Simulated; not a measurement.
# C₅H₁₀O₂: one molecule under many settings, part 2 of 2

Gaussian basis; the settings change from run to run.

## (7) RPBE/def2-SVP

Options: multiplicity 3, coordinates scaled by 1.05, finite nuclei.

in.yaml

```yaml
crystal:
  periodic: [false, false, false]
  atoms:
    - {symbol: C, position_ang: [0.221202, -1.714497, -0.760508]}
    - {symbol: C, position_ang: [0.931153, -0.312118, -0.485997]}
    - {symbol: C, position_ang: [0.074363, 0.952571, -0.972928]}
    - {symbol: C, position_ang: [-1.095487, 1.264388, 0.062536]}
    - {symbol: O, position_ang: [-0.541183, 1.394583, 1.432804]}
    - {symbol: C, position_ang: [0.155426, 0.164740, 1.816563]}
    - {symbol: O, position_ang: [1.298919, -0.139387, 0.955319]}
    - {symbol: H, position_ang: [0.850765, -2.564564, -0.319656]}
    - {symbol: H, position_ang: [-0.831010, -1.777646, -0.310489]}
    - {symbol: H, position_ang: [0.125107, -1.885831, -1.890823]}
    - {symbol: H, position_ang: [1.940719, -0.311427, -1.031922]}
    - {symbol: H, position_ang: [0.764216, 1.868098, -1.029318]}
    - {symbol: H, position_ang: [-0.354268, 0.766369, -2.022024]}
    - {symbol: H, position_ang: [-1.897378, 0.431826, 0.047703]}
    - {symbol: H, position_ang: [-1.615939, 2.255278, -0.181075]}
    - {symbol: H, position_ang: [-0.597907, -0.716141, 1.819398]}
    - {symbol: H, position_ang: [0.571279, 0.323735, 2.870437]}
basis:
  gaussian: {orbitals: def2-SVP, nuclear_model: gaussian}
magnetization: {spin_polarized: true, initial_magnetization: 2}
hamiltonian: {xc: {name: RPBE}}
output: {forces: true}
```

Command:

```
$ dft run in.yaml --threads 2 --pin off --events-out ev --progress --plain --max-ram 32768MiB --backend cpu
```

Log, cut to the lines that bear on the results:

```text
Functional definition: RPBE
  name "RPBE"
  cite "Hammer, Hansen & Nørskov, Phys. Rev. B 59, 7413 (1999) doi:10.1103/PhysRevB.59.7413"
  cite "Perdew, Burke & Ernzerhof, Phys. Rev. Lett. 77, 3865 (1996) doi:10.1103/PhysRevLett.77.3865"
[...]
1656 factors; their error is unknown
[...]
mean field -9427.56988072 eV, -346.4568028801 hartree, gradient 2.3e-5 eV, S^2 2.002281; 10 other end points of the search recorded, 0 dependent functions left out
[...]
reference -9427.56992968 eV, -346.4568046795 hartree; 29, 27 occupied and 119, 121 virtual orbitals, 1656 factors
Total energy: -9427.56992968 eV, -346.4568046795 hartree
Atom 0 at     0.221202    -1.714497    -0.760508 Å, force     0.627777    -0.611147    -0.120260 eV/Å
Atom 1 at     0.931153    -0.312118    -0.485997 Å, force    -0.715516     1.051031     0.079742 eV/Å
[...]
Atom 7 at     0.850765    -2.564564    -0.319656 Å, force    -0.407542     0.726116    -0.364708 eV/Å
Atom 8 at    -0.831010    -1.777646    -0.310489 Å, force     0.530780     0.472175     0.092749 eV/Å
Atom 9 at     0.125107    -1.885831    -1.890823 Å, force     0.310813     0.330523     0.595755 eV/Å
Atom 10 at     1.940719    -0.311427    -1.031922 Å, force    -0.462696    -0.324133     0.373696 eV/Å
Atom 11 at     0.764216     1.868098    -1.029318 Å, force    -0.686073    -0.797621     0.135704 eV/Å
Atom 12 at    -0.354268     0.766369    -2.022024 Å, force     0.247396    -0.110113     0.657361 eV/Å
Atom 13 at    -1.897378     0.431826     0.047703 Å, force     0.760995     0.245658     0.347321 eV/Å
Atom 14 at    -1.615939     2.255278    -0.181075 Å, force     0.547086    -0.403599     0.605545 eV/Å
Atom 15 at    -0.597907    -0.716141     1.819398 Å, force    -0.168695     0.316265    -0.562062 eV/Å
Atom 16 at     0.571279     0.323735     2.870437 Å, force    -0.256284     0.217066    -0.868408 eV/Å
Dipole moment:     0.138365     0.193745    -0.010737 e Å
```

It took 22 s on 2 threads of AMD EPYC 7R13, shared host; peak memory 0.5 GiB.

Largest force 2.578 eV/Å, dipole 1.14 D, ⟨S²⟩ 2.002.

## (8) BLYP/def2-TZVPP

This run has multiplicity 3, restricted open-shell orbitals, atoms shaken by 0.03 Å, the search for lower states set to off.

in.yaml

```yaml
crystal:
  periodic: [false, false, false]
  atoms:
    - {symbol: C, position_ang: [0.176512, -1.655238, -0.733219]}
    - {symbol: C, position_ang: [0.918055, -0.272239, -0.483568]}
    - {symbol: C, position_ang: [0.029176, 0.871460, -0.875426]}
    - {symbol: C, position_ang: [-1.050256, 1.242492, 0.046324]}
    - {symbol: O, position_ang: [-0.542134, 1.302416, 1.367254]}
    - {symbol: C, position_ang: [0.156541, 0.174383, 1.707547]}
    - {symbol: O, position_ang: [1.247754, -0.087277, 0.901284]}
    - {symbol: H, position_ang: [0.807884, -2.445465, -0.324002]}
    - {symbol: H, position_ang: [-0.811049, -1.699115, -0.305354]}
    - {symbol: H, position_ang: [0.132032, -1.802276, -1.766054]}
    - {symbol: H, position_ang: [1.890542, -0.303366, -0.983674]}
    - {symbol: H, position_ang: [0.688487, 1.745037, -1.048098]}
    - {symbol: H, position_ang: [-0.358086, 0.691140, -1.950532]}
    - {symbol: H, position_ang: [-1.846463, 0.396151, 0.000479]}
    - {symbol: H, position_ang: [-1.526635, 2.157005, -0.144200]}
    - {symbol: H, position_ang: [-0.550243, -0.687873, 1.750101]}
    - {symbol: H, position_ang: [0.500185, 0.285035, 2.700116]}
basis:
  gaussian: {orbitals: def2-TZVPP}
magnetization: {spin_polarized: false, initial_magnetization: 2}
hamiltonian: {xc: {name: BLYP}}
scf: {lower_state_search: off}
output: {forces: true}
```

Command:

```
$ dft run in.yaml --threads 2 --pin off --events-out ev --progress --plain --max-ram 32768MiB --backend cuda --devices 0, --max-vram 18GiB
```

Log, cut to the lines that bear on the results:

```text
Functional definition: BLYP
  name "BLYP"
  cite "Becke, Phys. Rev. A 38, 3098 (1988) doi:10.1103/PhysRevA.38.3098"
  cite "Lee, Yang & Parr, Phys. Rev. B 37, 785 (1988) doi:10.1103/PhysRevB.37.785"
[...]
1792 factors; their error is unknown
[...]
mean field -9434.75202831 eV, -346.7207419358 hartree, gradient 7.7e-6 eV, S^2 2.000000; 0 other end points of the search recorded, 0 dependent functions left out
[...]
reference -9434.75247111 eV, -346.7207582082 hartree; 29, 27 occupied and 328, 330 virtual orbitals, 1792 factors
Total energy: -9434.75247111 eV, -346.7207582082 hartree
Atom 0 at     0.176512    -1.655238    -0.733219 Å, force     1.745038     0.006683     1.309427 eV/Å
Atom 1 at     0.918055    -0.272239    -0.483568 Å, force    -1.111739     0.064389     0.731966 eV/Å
Atom 2 at     0.029176     0.871460    -0.875426 Å, force     0.656536     0.500404    -3.284824 eV/Å
[...]
Atom 9 at     0.132032    -1.802276    -1.766054 Å, force    -0.166544    -0.105606    -2.167707 eV/Å
Atom 10 at     1.890542    -0.303366    -0.983674 Å, force     0.292455    -0.199573    -0.464736 eV/Å
Atom 11 at     0.688487     1.745037    -1.048098 Å, force    -0.032072     0.108216     0.288921 eV/Å
Atom 12 at    -0.358086     0.691140    -1.950532 Å, force    -0.015512    -0.178542     0.841124 eV/Å
Atom 13 at    -1.846463     0.396151     0.000479 Å, force     0.338388     0.592308     0.341999 eV/Å
Atom 14 at    -1.526635     2.157005    -0.144200 Å, force    -0.783405     1.821426    -0.330512 eV/Å
Atom 15 at    -0.550243    -0.687873     1.750101 Å, force    -0.208436    -0.224949    -0.372139 eV/Å
Atom 16 at     0.500185     0.285035     2.700116 Å, force     0.696266     0.420156     1.415124 eV/Å
Dipole moment:     0.151417     0.166489     0.199942 e Å
Checks for a lower state left out: stability, starts, cluster_reference, orbital_swaps, neighbouring_geometries, increment
```

Run time: 7.5 s. Hardware: 1 × H100 (card shared with other runs) with 2 threads of AMD EPYC 7R13, shared host; peak host memory 0.89 GiB.

Largest force 3.387 eV/Å, dipole 1.45 D.

## (9) r2SCAN0/STO-3G

This run has D3(BJ) with three-body dispersion.

in.yaml

```yaml
crystal:
  periodic: [false, false, false]
  atoms:
    - {symbol: C, position_ang: [0.210668, -1.632854, -0.724294]}
    - {symbol: C, position_ang: [0.886813, -0.297255, -0.462855]}
    - {symbol: C, position_ang: [0.070822, 0.907211, -0.926598]}
    - {symbol: C, position_ang: [-1.043321, 1.204179, 0.059558]}
    - {symbol: O, position_ang: [-0.515412, 1.328174, 1.364576]}
    - {symbol: C, position_ang: [0.148025, 0.156896, 1.730060]}
    - {symbol: O, position_ang: [1.237066, -0.132750, 0.909828]}
    - {symbol: H, position_ang: [0.810252, -2.442442, -0.304434]}
    - {symbol: H, position_ang: [-0.791438, -1.692996, -0.295704]}
    - {symbol: H, position_ang: [0.119149, -1.796030, -1.800783]}
    - {symbol: H, position_ang: [1.848304, -0.296597, -0.982783]}
    - {symbol: H, position_ang: [0.727825, 1.779141, -0.980303]}
    - {symbol: H, position_ang: [-0.337398, 0.729875, -1.925737]}
    - {symbol: H, position_ang: [-1.807027, 0.411263, 0.045431]}
    - {symbol: H, position_ang: [-1.538990, 2.147884, -0.172452]}
    - {symbol: H, position_ang: [-0.569435, -0.682039, 1.732760]}
    - {symbol: H, position_ang: [0.544075, 0.308319, 2.733749]}
basis:
  gaussian: {orbitals: STO-3G}
hamiltonian: {xc: {name: r2SCAN0}, dispersion: d3bjatm}
output: {forces: true}
```

Command:

```
$ dft run in.yaml --threads 2 --pin off --events-out ev --progress --plain --max-ram 32768MiB --backend cpu
```

Log, cut to the lines that bear on the results:

```text
Functional definition: r2SCAN0
  name "r2SCAN0"
  cite "Bursch, Neugebauer, Ehlert & Grimme, J. Chem. Phys. 156, 134105 (2022) doi:10.1063/5.0086040"
  cite "Furness, Kaplan, Ning, Perdew & Sun, J. Phys. Chem. Lett. 11, 8208 (2020) doi:10.1021/acs.jpclett.0c02405"
  cite "Furness, Kaplan, Ning, Perdew & Sun, J. Phys. Chem. Lett. 11, 9248 (2020) doi:10.1021/acs.jpclett.0c03077"
  parent r2scan
[...]
660 factors; integrals over basis functions are off by at most 4.5e-5 eV
[...]
mean field -9317.01124818 eV, -342.3938480735 hartree, gradient 7.7e-5 eV, S^2 0.000000; 0 other end points of the search recorded, 0 dependent functions left out
[...]
reference -9317.01125362 eV, -342.3938482736 hartree; 28, 28 occupied and 17, 17 virtual orbitals, 660 factors
Total energy: -9317.13613372 eV, -342.3984375325 hartree
[...]
Atom 7 at     0.810252    -2.442442    -0.304434 Å, force     0.044033    -0.027386     0.026009 eV/Å
Atom 8 at    -0.791438    -1.692996    -0.295704 Å, force     0.008874     0.088948     0.051642 eV/Å
Atom 9 at     0.119149    -1.796030    -1.800783 Å, force     0.021420    -0.016696    -0.018277 eV/Å
Atom 10 at     1.848304    -0.296597    -0.982783 Å, force     0.402434    -0.024988    -0.308241 eV/Å
Atom 11 at     0.727825     1.779141    -0.980303 Å, force     0.061145     0.050098    -0.008082 eV/Å
Atom 12 at    -0.337398     0.729875    -1.925737 Å, force    -0.014459     0.003007    -0.086931 eV/Å
Atom 13 at    -1.807027     0.411263     0.045431 Å, force    -0.232367    -0.275886    -0.259878 eV/Å
Atom 14 at    -1.538990     2.147884    -0.172452 Å, force    -0.168106     0.402565    -0.155894 eV/Å
Atom 15 at    -0.569435    -0.682039     1.732760 Å, force    -0.456648    -0.634226     0.247610 eV/Å
Atom 16 at     0.544075     0.308319     2.733749 Å, force     0.251449     0.067783     0.735626 eV/Å
Dipole moment:    -0.181703    -0.168050    -0.289452 e Å
```

It took 2.3 s on 2 threads of AMD EPYC 7R13, shared host.

Largest force 3.484 eV/Å, dipole 1.83 D.

## (10) All runs side by side

```csv
level,charge,multiplicity,geometry,functions,energy (eV),time
B2GP-PLYP/def2-TZVPD,0,1,relaxed,355,-9435.924,9.5 s
BHLYP/def2-mTZVPP,1,2,relaxed,193,-9429.774,9 s
B3LYP/def2-mTZVP,0,1,relaxed,173,-9445.008,3.9 s
r2SCAN/def2-TZVPD,0,3,relaxed,355,-9438.314,84 s
r2SCAN50/def2-mTZVPP,0,1,relaxed,193,-9438.001,5.5 s
RPBE/def2-SVP,0,3,scaled,148,-9427.570,22 s
BLYP/def2-TZVPP,0,3,shaken,357,-9434.752,7.5 s
r2SCAN0/STO-3G,0,1,relaxed,45,-9317.136,2.3 s
```

## (11) What came out

What follows sums up all 2 parts.

```
                                         quantity                    value
                                             runs                        8
                                         quickest    r2SCAN0/STO-3G, 2.3 s
                                          slowest  r2SCAN/def2-TZVPD, 84 s
spread of total energies, same state and geometry                 127.9 eV
                  dipole, same state and geometry           1.83 to 2.24 D
```

What this shows: r2SCAN/def2-TZVPD took 36 times as long as r2SCAN0/STO-3G. The jobs differ in tasks and options as well as level. Total energies at one charge and spin differ by 128 eV between levels, so only differences within one level mean anything. At the PBE0-D4/def2-TZVP geometry and in the same state, runs without warnings or point charges leave forces up to 3.48 eV/Å (r2SCAN0/STO-3G). At that geometry and state the dipole changes by 23 % between the lowest and highest value.
